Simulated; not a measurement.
# CH₃Al (triplet): SPW92, PBE, r2SCAN, B97M-V, PBE0, B3LYP over vertical spin and charge gaps and displaced geometries, cc-pVDZ

How well do these functionals follow the top wave-function level for CH₃Al (triplet) over vertical spin and charge gaps and displaced geometries?

Computed with an electronic-structure code, Gaussian basis. Level: cc-pVDZ, all electrons in the functionals.

To be run: SPW92, PBE, r2SCAN, B97M-V, PBE0, B3LYP, at charge 0, triplet; charge 0, singlet; charge 0, quintet; charge 1, doublet; charge 1, quartet; displaced geometry v1; displaced geometry v2 (not every functional at every point).

31 further runs of the same task are left out: 2 for a known fault of the program, 17 that didn't finish, 12 set aside as unsound or not needed. Runs told in other sessions of the task aren't counted.

**1. The system**

The geometry is a PBE0/def2-TZVP stationary point (not a proven minimum).

5 atoms, charge 0, spin multiplicity 3.

Atoms are counted from 1 here; the program's logs count them from 0.

Bond lengths: Al1–C2 1.889 Å, Al1–H3 1.584 Å, Al1–H4 1.584 Å, C2–H5 1.082 Å. Angles: C2–Al1–H3 119.2°, C2–Al1–H4 119.2°, H3–Al1–H4 121.5°, Al1–C2–H5 180.0°.

Geometry (Å):

```
Al    0.0000    0.0000    0.5743
C     0.0000    0.0000   -1.3152
H     0.0000    1.3820    1.3476
H     0.0000   -1.3820    1.3476
H     0.0000    0.0000   -2.3973
```

No dispersion term is added; B97M-V holds VV10 nonlocal correlation. B3LYP takes the VWN-RPA correlation.

The geometry shown and the zero of energy belong to the point charge 0, triplet. The yardstick, UCCSDT(Q), and other wave-function levels (R restricted, U unrestricted, valence and pair active spaces) come from earlier runs.

**2. SPW92, charge 0, triplet**

File in.yaml:

```yaml
crystal:
  periodic: [false, false, false]
  atoms:
    - {symbol: Al, position_ang: [0.000000, 0.000000, 0.574312]}
    - {symbol: C, position_ang: [0.000000, 0.000000, -1.315163]}
    - {symbol: H, position_ang: [0.000000, 1.382040, 1.347560]}
    - {symbol: H, position_ang: [0.000000, -1.382040, 1.347560]}
    - {symbol: H, position_ang: [0.000000, 0.000000, -2.397288]}
basis:
  gaussian: {orbitals: cc-pVDZ}
magnetization: {spin_polarized: true, initial_magnetization: 2}
hamiltonian: {xc: {name: SPW92}}
```

Command:

```sh
$ dft run in.yaml --threads 1 --pin off --events-out ev --progress --plain --max-ram 2393MiB
```

The log of the run (excerpt; [...] marks lines left out):

```text
Functional definition: SPW92
  name "SPW92"
  cite "Dirac, Proc. Camb. Phil. Soc. 26, 376 (1930) doi:10.1017/S0305004100016108"
  cite "Slater, Phys. Rev. 81, 385 (1951) doi:10.1103/PhysRev.81.385"
  cite "Perdew & Wang, Phys. Rev. B 45, 13244 (1992) doi:10.1103/PhysRevB.45.13244"
[...]
607 factors; their error is unknown
[...]
mean field -7638.66499808 eV, -280.7157610062 hartree, gradient 1.6e-5 eV, S^2 2.005388; 0 other end points of the search recorded, 0 dependent functions left out
reference -7638.66503358 eV, -280.7157623109 hartree; 12, 10 occupied and 35, 37 virtual orbitals, 607 factors
Total energy: -7638.66503358 eV, -280.7157623109 hartree
```

Run time: 0.54 s. Hardware: 1 thread of Intel Xeon Platinum 8259CL at 2.50GHz, shared host.

From the report: ⟨S²⟩ of the determinant 2.005 (pure triplet: 2.00).

**3. SPW92, charge 0, singlet**

in.yaml: that of step 2 with these lines changed.

```diff
@@ -10,3 +10,3 @@
   gaussian: {orbitals: cc-pVDZ}
-magnetization: {spin_polarized: true, initial_magnetization: 2}
+magnetization: {spin_polarized: true, initial_magnetization: 0}
 hamiltonian: {xc: {name: SPW92}}
```

Same command.

The log of the run (excerpt; [...] marks lines left out):

```text
Functional definition: SPW92
  name "SPW92"
  cite "Dirac, Proc. Camb. Phil. Soc. 26, 376 (1930) doi:10.1017/S0305004100016108"
  cite "Slater, Phys. Rev. 81, 385 (1951) doi:10.1103/PhysRev.81.385"
  cite "Perdew & Wang, Phys. Rev. B 45, 13244 (1992) doi:10.1103/PhysRevB.45.13244"
[...]
607 factors; their error is unknown
[...]
mean field -7638.25882451 eV, -280.7008344029 hartree, gradient 2.7e-6 eV, S^2 0.865783; 9 other end points of the search recorded, 0 dependent functions left out
reference -7638.25885974 eV, -280.7008356977 hartree; 11, 11 occupied and 36, 36 virtual orbitals, 607 factors
Total energy: -7638.25885974 eV, -280.7008356977 hartree
```

Run time: 2.4 s. Hardware: 1 thread of Intel Xeon Platinum 8259CL at 2.50GHz, shared host.

From the report: ⟨S²⟩ of the determinant 0.866 (pure singlet: 0.00). The determinant of SPW92 (⟨S²⟩ 0.87) is far from a pure spin state, so its energy mixes those of several spin states; that is harmless only where they are near-degenerate.

From charge 0, triplet: +9.4 kcal/mol.

**4. PBE, charge 0, triplet**

in.yaml: that of step 3 with these lines changed.

```diff
@@ -10,3 +10,4 @@
   gaussian: {orbitals: cc-pVDZ}
-magnetization: {spin_polarized: true, initial_magnetization: 0}
-hamiltonian: {xc: {name: SPW92}}
+magnetization: {spin_polarized: true, initial_magnetization: 2}
+hamiltonian: {xc: {name: PBE}}
+output: {orbitals: {seedname: orbitals}}
```

Launched as before.

The log of the run (excerpt; [...] marks lines left out):

```text
Functional definition: PBE
  name "PBE"
  cite "Perdew, Burke & Ernzerhof, Phys. Rev. Lett. 77, 3865 (1996) doi:10.1103/PhysRevLett.77.3865"
  parent pbe
[...]
607 factors; their error is unknown
[...]
mean field -7673.20517700 eV, -281.9850891695 hartree, gradient 1.6e-5 eV, S^2 2.006832; 0 other end points of the search recorded, 0 dependent functions left out
reference -7673.20521583 eV, -281.9850905965 hartree; 12, 10 occupied and 35, 37 virtual orbitals, 607 factors
Total energy: -7673.20521583 eV, -281.9850905965 hartree
```

Run time: 1.2 s. Hardware: 1 thread of Intel Xeon Platinum 8259CL at 2.50GHz, shared host.

From the report: ⟨S²⟩ of the determinant 2.007 (pure triplet: 2.00).

**5. PBE, charge 0, singlet**

in.yaml: that of step 4 with these lines changed.

```diff
@@ -10,3 +10,3 @@
   gaussian: {orbitals: cc-pVDZ}
-magnetization: {spin_polarized: true, initial_magnetization: 2}
+magnetization: {spin_polarized: true, initial_magnetization: 0}
 hamiltonian: {xc: {name: PBE}}
```

Same command.

The log of the run (excerpt; [...] marks lines left out):

```text
Functional definition: PBE
  name "PBE"
  cite "Perdew, Burke & Ernzerhof, Phys. Rev. Lett. 77, 3865 (1996) doi:10.1103/PhysRevLett.77.3865"
  parent pbe
[...]
607 factors; their error is unknown
[...]
mean field -7672.86634273 eV, -281.9726372397 hartree, gradient 2.1e-6 eV, S^2 0.926597; 6 other end points of the search recorded, 0 dependent functions left out
reference -7672.86638097 eV, -281.9726386451 hartree; 11, 11 occupied and 36, 36 virtual orbitals, 607 factors
Total energy: -7672.86638097 eV, -281.9726386451 hartree
```

It took 6.5 s on 1 thread of Intel Xeon Platinum 8259CL at 2.50GHz, shared host.

From the report: ⟨S²⟩ of the determinant 0.927 (pure singlet: 0.00). The determinant of PBE (⟨S²⟩ 0.93) is far from a pure spin state, so its energy mixes those of several spin states; that is harmless only where they are near-degenerate.

From charge 0, triplet: +7.8 kcal/mol.

**6. PBE, charge 0, quintet**

in.yaml: that of step 5 with these lines changed.

```diff
@@ -10,3 +10,3 @@
   gaussian: {orbitals: cc-pVDZ}
-magnetization: {spin_polarized: true, initial_magnetization: 0}
+magnetization: {spin_polarized: true, initial_magnetization: 4}
 hamiltonian: {xc: {name: PBE}}
```

Launched as before.

The log of the run (excerpt; [...] marks lines left out):

```text
Functional definition: PBE
  name "PBE"
  cite "Perdew, Burke & Ernzerhof, Phys. Rev. Lett. 77, 3865 (1996) doi:10.1103/PhysRevLett.77.3865"
  parent pbe
[...]
607 factors; their error is unknown
[...]
mean field -7667.79703394 eV, -281.7863435777 hartree, gradient 2.6e-6 eV, S^2 6.010280; 7 other end points of the search recorded, 0 dependent functions left out
reference -7667.79707875 eV, -281.7863452245 hartree; 13, 9 occupied and 34, 38 virtual orbitals, 607 factors
Total energy: -7667.79707875 eV, -281.7863452245 hartree
```

It took 4 s on 1 thread of Intel Xeon Platinum 8259CL at 2.50GHz, shared host.

From the report: ⟨S²⟩ of the determinant 6.010 (pure quintet: 6.00).

From charge 0, triplet: +124.7 kcal/mol.

**7. PBE, charge 1, doublet**

in.yaml: that of step 6 with these lines changed.

```diff
@@ -10,3 +10,4 @@
   gaussian: {orbitals: cc-pVDZ}
-magnetization: {spin_polarized: true, initial_magnetization: 4}
+total_charge: 1
+magnetization: {spin_polarized: true, initial_magnetization: 1}
 hamiltonian: {xc: {name: PBE}}
```

Same command.

The log of the run (excerpt; [...] marks lines left out):

```text
Functional definition: PBE
  name "PBE"
  cite "Perdew, Burke & Ernzerhof, Phys. Rev. Lett. 77, 3865 (1996) doi:10.1103/PhysRevLett.77.3865"
  parent pbe
[...]
607 factors; their error is unknown
[...]
mean field -7664.10624683 eV, -281.6507096532 hartree, gradient 5.0e-6 eV, S^2 0.885457; 9 other end points of the search recorded, 0 dependent functions left out
reference -7664.10628564 eV, -281.6507110795 hartree; 11, 10 occupied and 36, 37 virtual orbitals, 607 factors
Total energy: -7664.10628564 eV, -281.6507110795 hartree
```

Wall time 3.6 s (1 thread of Intel Xeon Platinum 8259CL at 2.50GHz, shared host).

From the report: ⟨S²⟩ of the determinant 0.885 (pure doublet: 0.75).

From charge 0, triplet: +209.8 kcal/mol.

**8. PBE, charge 1, quartet**

in.yaml: that of step 7 with these lines changed.

```diff
@@ -11,3 +11,3 @@
 total_charge: 1
-magnetization: {spin_polarized: true, initial_magnetization: 1}
+magnetization: {spin_polarized: true, initial_magnetization: 3}
 hamiltonian: {xc: {name: PBE}}
```

Launched as before.

The log of the run (excerpt; [...] marks lines left out):

```text
Functional definition: PBE
  name "PBE"
  cite "Perdew, Burke & Ernzerhof, Phys. Rev. Lett. 77, 3865 (1996) doi:10.1103/PhysRevLett.77.3865"
  parent pbe
[...]
607 factors; their error is unknown
[...]
mean field -7662.41125789 eV, -281.5884199585 hartree, gradient 2.1e-7 eV, S^2 3.764454; 3 other end points of the search recorded, 0 dependent functions left out
reference -7662.41129984 eV, -281.5884215004 hartree; 12, 9 occupied and 35, 38 virtual orbitals, 607 factors
Total energy: -7662.41129984 eV, -281.5884215004 hartree
```

Wall time 2.4 s (1 thread of Intel Xeon Platinum 8259CL at 2.50GHz, shared host).

From the report: ⟨S²⟩ of the determinant 3.764 (pure quartet: 3.75).

From charge 0, triplet: +248.9 kcal/mol.

**9. PBE, displaced geometry v1**

File in.yaml:

```yaml
crystal:
  periodic: [false, false, false]
  atoms:
    - {symbol: Al, position_ang: [0.002794, 0.004133, 0.581175]}
    - {symbol: C, position_ang: [0.001961, -0.012009, -1.319453]}
    - {symbol: H, position_ang: [0.049925, 1.429341, 1.300657]}
    - {symbol: H, position_ang: [-0.052852, -1.397553, 1.330459]}
    - {symbol: H, position_ang: [-0.095236, 0.000666, -2.465878]}
basis:
  gaussian: {orbitals: cc-pVDZ}
magnetization: {spin_polarized: true, initial_magnetization: 2}
hamiltonian: {xc: {name: PBE}}
output: {orbitals: {seedname: orbitals}}
```

The command is unchanged.

The log of the run (excerpt; [...] marks lines left out):

```text
Functional definition: PBE
  name "PBE"
  cite "Perdew, Burke & Ernzerhof, Phys. Rev. Lett. 77, 3865 (1996) doi:10.1103/PhysRevLett.77.3865"
  parent pbe
[...]
607 factors; their error is unknown
[...]
mean field -7673.17613764 eV, -281.9840219927 hartree, gradient 1.1e-5 eV, S^2 2.007431; 0 other end points of the search recorded, 0 dependent functions left out
reference -7673.17617642 eV, -281.9840234178 hartree; 12, 10 occupied and 35, 37 virtual orbitals, 607 factors
Total energy: -7673.17617642 eV, -281.9840234178 hartree
```

Run time: 1.1 s. Hardware: 1 thread of Intel Xeon Platinum 8259CL at 2.50GHz, shared host.

From the report: ⟨S²⟩ of the determinant 2.007 (pure triplet: 2.00).

From charge 0, triplet: +0.7 kcal/mol.

**10. PBE, displaced geometry v2**

File in.yaml:

```yaml
crystal:
  periodic: [false, false, false]
  atoms:
    - {symbol: Al, position_ang: [0.051967, 0.002448, 0.572347]}
    - {symbol: C, position_ang: [-0.112907, 0.010822, -1.305535]}
    - {symbol: H, position_ang: [-0.036287, 1.360438, 1.349008]}
    - {symbol: H, position_ang: [0.046822, -1.458912, 1.367222]}
    - {symbol: H, position_ang: [-0.056237, -0.096005, -2.480509]}
basis:
  gaussian: {orbitals: cc-pVDZ}
magnetization: {spin_polarized: true, initial_magnetization: 2}
hamiltonian: {xc: {name: PBE}}
output: {orbitals: {seedname: orbitals}}
```

Same command.

The log of the run (excerpt; [...] marks lines left out):

```text
Functional definition: PBE
  name "PBE"
  cite "Perdew, Burke & Ernzerhof, Phys. Rev. Lett. 77, 3865 (1996) doi:10.1103/PhysRevLett.77.3865"
  parent pbe
[...]
607 factors; their error is unknown
[...]
mean field -7673.07763923 eV, -281.9804022430 hartree, gradient 1.9e-5 eV, S^2 2.007538; 0 other end points of the search recorded, 0 dependent functions left out
reference -7673.07767799 eV, -281.9804036674 hartree; 12, 10 occupied and 35, 37 virtual orbitals, 607 factors
Total energy: -7673.07767799 eV, -281.9804036674 hartree
```

Run time: 1.2 s. Hardware: 1 thread of Intel Xeon Platinum 8259CL at 2.50GHz, shared host.

From the report: ⟨S²⟩ of the determinant 2.008 (pure triplet: 2.00).

From charge 0, triplet: +2.9 kcal/mol.

**11. r2SCAN, charge 0, triplet**

File in.yaml:

```yaml
crystal:
  periodic: [false, false, false]
  atoms:
    - {symbol: Al, position_ang: [0.000000, 0.000000, 0.574312]}
    - {symbol: C, position_ang: [0.000000, 0.000000, -1.315163]}
    - {symbol: H, position_ang: [0.000000, 1.382040, 1.347560]}
    - {symbol: H, position_ang: [0.000000, -1.382040, 1.347560]}
    - {symbol: H, position_ang: [0.000000, 0.000000, -2.397288]}
basis:
  gaussian: {orbitals: cc-pVDZ}
magnetization: {spin_polarized: true, initial_magnetization: 2}
hamiltonian: {xc: {name: r2SCAN}}
output: {forces: true}
```

The command is unchanged.

The log of the run:

```text
Functional definition: r2SCAN
  name "r2SCAN"
  cite "Furness, Kaplan, Ning, Perdew & Sun, J. Phys. Chem. Lett. 11, 8208 (2020) doi:10.1021/acs.jpclett.0c02405"
  cite "Furness, Kaplan, Ning, Perdew & Sun, J. Phys. Chem. Lett. 11, 9248 (2020) doi:10.1021/acs.jpclett.0c03077"
  parent r2scan
  parameter k0 = 0.174
  parameter k1 = 0.065
  parameter a1 = 4.9479
  exchange = r2scan_x(k0 = k0, k1 = k1, a1 = a1)
  correlation = r2scan_c
607 factors; their error is unknown
mean field evaluation 1: about -7675.3228 eV, gradient 1.8e1 eV
mean field evaluation 2: about -7674.1452 eV, gradient 2.2e1 eV
mean field evaluation 4: about -7677.4198 eV, gradient 4.9e-1 eV
mean field evaluation 8: about -7677.3982 eV, gradient 1.3e-2 eV
mean field evaluation 16: about -7677.3982 eV, gradient 2.5e-5 eV
mean field -7677.39817670 eV, -282.1391790665 hartree, gradient 2.5e-5 eV, S^2 2.012941; 0 other end points of the search recorded, 0 dependent functions left out
the calculation of the forces begins
reference -7677.39819131 eV, -282.1391796031 hartree; 12, 10 occupied and 35, 37 virtual orbitals, 607 factors
Total energy: -7677.39819131 eV, -282.1391796031 hartree
Atom 0 at     0.000000     0.000000     0.574312 Å, force    -0.000000     0.000000     0.213528 eV/Å
Atom 1 at     0.000000     0.000000    -1.315163 Å, force    -0.000000     0.000000     0.095038 eV/Å
Atom 2 at     0.000000     1.382040     1.347560 Å, force     0.000000     0.095510     0.052867 eV/Å
Atom 3 at     0.000000    -1.382040     1.347560 Å, force     0.000000    -0.095510     0.052867 eV/Å
Atom 4 at     0.000000     0.000000    -2.397288 Å, force     0.000000     0.000000    -0.414301 eV/Å
Dipole moment:    -0.000000    -0.000000    -0.137245 e Å
```

Run time: 2.7 s. Hardware: 1 thread of Intel Xeon Platinum 8259CL at 2.50GHz, shared host.

From the report: ⟨S²⟩ of the determinant 2.013 (pure triplet: 2.00).

**12. r2SCAN, charge 0, singlet**

in.yaml: that of step 11 with these lines changed.

```diff
@@ -10,3 +10,3 @@
   gaussian: {orbitals: cc-pVDZ}
-magnetization: {spin_polarized: true, initial_magnetization: 2}
+magnetization: {spin_polarized: true, initial_magnetization: 0}
 hamiltonian: {xc: {name: r2SCAN}}
```

Same command.

The log of the run:

```text
Functional definition: r2SCAN
  name "r2SCAN"
  cite "Furness, Kaplan, Ning, Perdew & Sun, J. Phys. Chem. Lett. 11, 8208 (2020) doi:10.1021/acs.jpclett.0c02405"
  cite "Furness, Kaplan, Ning, Perdew & Sun, J. Phys. Chem. Lett. 11, 9248 (2020) doi:10.1021/acs.jpclett.0c03077"
  parent r2scan
  parameter k0 = 0.174
  parameter k1 = 0.065
  parameter a1 = 4.9479
  exchange = r2scan_x(k0 = k0, k1 = k1, a1 = a1)
  correlation = r2scan_c
607 factors; their error is unknown
mean field evaluation 1: about -7673.9780 eV, gradient 1.9e1 eV
mean field evaluation 2: about -7665.6730 eV, gradient 3.5e1 eV
mean field evaluation 4: about -7676.1974 eV, gradient 1.3e0 eV
mean field evaluation 8: about -7676.2170 eV, gradient 1.8e-2 eV
mean field evaluation 16: about -7676.3693 eV, gradient 1.4e0 eV
mean field evaluation 32: about -7677.0843 eV, gradient 2.2e-7 eV
mean field evaluation 64: about -7676.1905 eV, gradient 4.6e-2 eV
mean field -7677.08430256 eV, -282.1276444045 hartree, gradient 2.2e-7 eV, S^2 0.963039; 6 other end points of the search recorded, 0 dependent functions left out
the calculation of the forces begins
reference -7677.08431699 eV, -282.1276449349 hartree; 11, 11 occupied and 36, 36 virtual orbitals, 607 factors
Total energy: -7677.08431699 eV, -282.1276449349 hartree
Atom 0 at     0.000000     0.000000     0.574312 Å, force     0.000000     0.000000     0.059220 eV/Å
Atom 1 at     0.000000     0.000000    -1.315163 Å, force    -0.000000     0.000000     0.326888 eV/Å
Atom 2 at     0.000000     1.382040     1.347560 Å, force    -0.000000     0.110561     0.014638 eV/Å
Atom 3 at     0.000000    -1.382040     1.347560 Å, force     0.000000    -0.110561     0.014638 eV/Å
Atom 4 at     0.000000     0.000000    -2.397288 Å, force     0.000000     0.000000    -0.415382 eV/Å
Dipole moment:    -0.000000    -0.000000    -0.152746 e Å
```

Wall time 15 s (1 thread of Intel Xeon Platinum 8259CL at 2.50GHz, shared host).

From the report: ⟨S²⟩ of the determinant 0.963 (pure singlet: 0.00). The determinant of r2SCAN (⟨S²⟩ 0.96) is far from a pure spin state, so its energy mixes those of several spin states; that is harmless only where they are near-degenerate.

From charge 0, triplet: +7.2 kcal/mol.

**13. r2SCAN, charge 0, quintet**

in.yaml: that of step 12 with these lines changed.

```diff
@@ -10,3 +10,3 @@
   gaussian: {orbitals: cc-pVDZ}
-magnetization: {spin_polarized: true, initial_magnetization: 0}
+magnetization: {spin_polarized: true, initial_magnetization: 4}
 hamiltonian: {xc: {name: r2SCAN}}
```

The command is unchanged.

The log of the run:

```text
Functional definition: r2SCAN
  name "r2SCAN"
  cite "Furness, Kaplan, Ning, Perdew & Sun, J. Phys. Chem. Lett. 11, 8208 (2020) doi:10.1021/acs.jpclett.0c02405"
  cite "Furness, Kaplan, Ning, Perdew & Sun, J. Phys. Chem. Lett. 11, 9248 (2020) doi:10.1021/acs.jpclett.0c03077"
  parent r2scan
  parameter k0 = 0.174
  parameter k1 = 0.065
  parameter a1 = 4.9479
  exchange = r2scan_x(k0 = k0, k1 = k1, a1 = a1)
  correlation = r2scan_c
607 factors; their error is unknown
mean field evaluation 1: about -7669.7118 eV, gradient 1.9e1 eV
mean field evaluation 2: about -7662.0235 eV, gradient 3.2e1 eV
mean field evaluation 4: about -7671.9021 eV, gradient 1.9e0 eV
mean field evaluation 8: about -7671.9344 eV, gradient 2.6e-2 eV
mean field evaluation 16: about -7671.9107 eV, gradient 3.5e-5 eV
mean field evaluation 32: about -7669.5764 eV, gradient 1.0e-3 eV
mean field -7671.91068104 eV, -281.9375173206 hartree, gradient 3.1e-6 eV, S^2 6.022619; 6 other end points of the search recorded, 0 dependent functions left out
the calculation of the forces begins
reference -7671.91069738 eV, -281.9375179209 hartree; 13, 9 occupied and 34, 38 virtual orbitals, 607 factors
Total energy: -7671.91069738 eV, -281.9375179209 hartree
Atom 0 at     0.000000     0.000000     0.574312 Å, force     0.000000    -0.000000    -1.271269 eV/Å
Atom 1 at     0.000000     0.000000    -1.315163 Å, force    -0.000000     0.000000    -0.847208 eV/Å
Atom 2 at     0.000000     1.382040     1.347560 Å, force    -0.000000     0.660693     1.217541 eV/Å
Atom 3 at     0.000000    -1.382040     1.347560 Å, force    -0.000000    -0.660693     1.217541 eV/Å
Atom 4 at     0.000000     0.000000    -2.397288 Å, force    -0.000000     0.000000    -0.316605 eV/Å
Dipole moment:    -0.000000     0.000000     0.159791 e Å
```

Wall time 9 s (1 thread of Intel Xeon Platinum 8259CL at 2.50GHz, shared host).

From the report: ⟨S²⟩ of the determinant 6.023 (pure quintet: 6.00).

From charge 0, triplet: +126.5 kcal/mol.

**14. r2SCAN, charge 1, doublet**

in.yaml: that of step 13 with these lines changed.

```diff
@@ -10,4 +10,4 @@
   gaussian: {orbitals: cc-pVDZ}
-magnetization: {spin_polarized: true, initial_magnetization: 4}
+total_charge: 1
+magnetization: {spin_polarized: true, initial_magnetization: 1}
 hamiltonian: {xc: {name: r2SCAN}}
-output: {forces: true}
```

Launched as before.

The log of the run (excerpt; [...] marks lines left out):

```text
Functional definition: r2SCAN
  name "r2SCAN"
  cite "Furness, Kaplan, Ning, Perdew & Sun, J. Phys. Chem. Lett. 11, 8208 (2020) doi:10.1021/acs.jpclett.0c02405"
  cite "Furness, Kaplan, Ning, Perdew & Sun, J. Phys. Chem. Lett. 11, 9248 (2020) doi:10.1021/acs.jpclett.0c03077"
  parent r2scan
[...]
607 factors; their error is unknown
[...]
mean field -7668.05331780 eV, -281.7957618359 hartree, gradient 7.3e-6 eV, S^2 0.936433; 7 other end points of the search recorded, 0 dependent functions left out
reference -7668.05333163 eV, -281.7957623441 hartree; 11, 10 occupied and 36, 37 virtual orbitals, 607 factors
Total energy: -7668.05333163 eV, -281.7957623441 hartree
```

Run time: 9 s. Hardware: 1 thread of Intel Xeon Platinum 8259CL at 2.50GHz, shared host.

From the report: ⟨S²⟩ of the determinant 0.936 (pure doublet: 0.75).

From charge 0, triplet: +215.5 kcal/mol.

(Continued in part 2 of 3.)
